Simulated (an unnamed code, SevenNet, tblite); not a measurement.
## How well does each level of theory give the equilibrium lattice constant a of zinc-blende CuI?

Reference value: 6.053 ± 0.003 Å (measured, temperature not stated, no zero-point or thermal correction, our sources range from 6.044 to 6.054; as tabulated in arXiv:2305.18931).

```tsv
level (code)	value (Å)	difference (%)
SevenNet-0	6.054	+0.02
LDA (unnamed code)	5.862	-3.16
BLYP (unnamed code)	6.251	+3.27
PBE (unnamed code)	6.079	+0.43
PBEsol (unnamed code)	5.939	-1.88
PBE-D3(BJ) (unnamed code)	5.970	-1.37
r²SCAN (unnamed code)	6.023	-0.50
r²SCAN-D4 (unnamed code)	5.991	-1.02
B3LYP (VWN-RPA form) (unnamed code)	6.227	+2.87
r²SCAN0 (unnamed code)	6.061	+0.13
Hartree–Fock (unnamed code)	6.638	+9.66
```

The reference's temperature isn't stated, so close values are not ranked against it. Off by more than 1.25 %, or 1.75 % on the side where a correction would as a rule narrow the miss (bounds picked here): Hartree–Fock (+9.66 %), BLYP (+3.27 %), LDA (-3.16 %), B3LYP (VWN-RPA form) (+2.87 %), PBEsol (-1.88 %).

The reference isn't brought to a static lattice, while the calculations are for one, so the differences are not the levels' errors alone. A static lattice is as a rule a little smaller than the measured one. BLYP, Hartree–Fock: the cell's volume is over a tenth larger than the measured one, with the zinc-blende structure held fixed: the level's own overestimate. Cutoffs and k meshes differ between the levels. The unnamed code's density-functional and Hartree–Fock values are scalar-relativistic unless marked +SOC, with PAW data made under PBE.

Machine-learned potentials (SevenNet-0) are trained on DFT data: a solid inside that data is no test of them.

Differences are worked out from the printed values.

The unnamed code is a quantum-chemistry and plane-wave program.
